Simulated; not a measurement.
C3H6F (charge -1), closed shell: a pair in one relaxed arrangement.

Input (in.yaml):

```yaml
crystal:
  periodic: [false, false, false]
  atoms:
    - {symbol: F, position_ang: [1.068837, 0.173657, -2.737448]}
    - {symbol: C, position_ang: [-0.453008, 0.433865, -0.360371]}
    - {symbol: C, position_ang: [0.449027, 0.357884, 0.833790]}
    - {symbol: C, position_ang: [-0.375228, -0.832896, 0.436325]}
    - {symbol: H, position_ang: [-1.359060, 1.025099, -0.252657]}
    - {symbol: H, position_ang: [0.050775, 0.417253, -1.355060]}
    - {symbol: H, position_ang: [0.173216, 0.876245, 1.748107]}
    - {symbol: H, position_ang: [1.514364, 0.327595, 0.634177]}
    - {symbol: H, position_ang: [0.132648, -1.668573, -0.032090]}
    - {symbol: H, position_ang: [-1.201673, -1.110030, 1.085126]}
basis:
  gaussian: {orbitals: "def2-TZVPPD.json"}
total_charge: -1
hamiltonian: {xc: hse06, dispersion: d4}
```

The basis file named in the input lies beside it (Basis Set Exchange, JSON).

Command:

```bash
dft run in.yaml --threads 4 --pin off --events-out ev --progress --plain --max-ram 9574MiB
```

The run's output:

```
Functional definition: HSE06
  name "HSE06"
  cite "Heyd, Scuseria & Ernzerhof, J. Chem. Phys. 118, 8207 (2003) doi:10.1063/1.1564060"
  cite "Krukau, Vydrov, Izmaylov & Scuseria, J. Chem. Phys. 125, 224106 (2006) doi:10.1063/1.2404663"
  cite "Heyd & Scuseria, J. Chem. Phys. 120, 7274 (2004) doi:10.1063/1.1668634"
  cite "Ernzerhof & Perdew, J. Chem. Phys. 109, 3313 (1998) doi:10.1063/1.476928"
  cite "Perdew, Burke & Ernzerhof, Phys. Rev. Lett. 77, 3865 (1996) doi:10.1103/PhysRevLett.77.3865"
  parent pbe
  parameter a = 0.25
  parameter omega = 0.11/bohr
  # The whole range is PBE's own exchange, as in plane waves. The composition of these papers is wPBEh.
  exchange = pbe_x - a*pbe_x_sr(omega) + a*exact_x_sr(omega)
  correlation = pbe_c
1073 factors; their error is unknown
113 factors; integrals over basis functions are off by at most 2.9e-6 eV
mean field evaluation 1: about -5917.3970 eV, gradient 3.9e1 eV
mean field evaluation 2: about -5913.2502 eV, gradient 6.0e1 eV
mean field evaluation 4: about -5920.9945 eV, gradient 4.7e0 eV
mean field evaluation 8: about -5921.0152 eV, gradient 1.0e-1 eV
mean field -5921.01522137 eV, -217.5932959770 hartree, gradient 5.4e-5 eV, S^2 0.000000; 0 other end points of the search recorded, 0 dependent functions left out
reference -5921.01526806 eV, -217.5932976928 hartree; 17, 17 occupied and 236, 236 virtual orbitals, 1073 factors
Total energy: -5921.12832335 eV, -217.5974523981 hartree
```

The run took about 1.9 s on 4 CPU threads of an Arm Neoverse V2 (shared host).
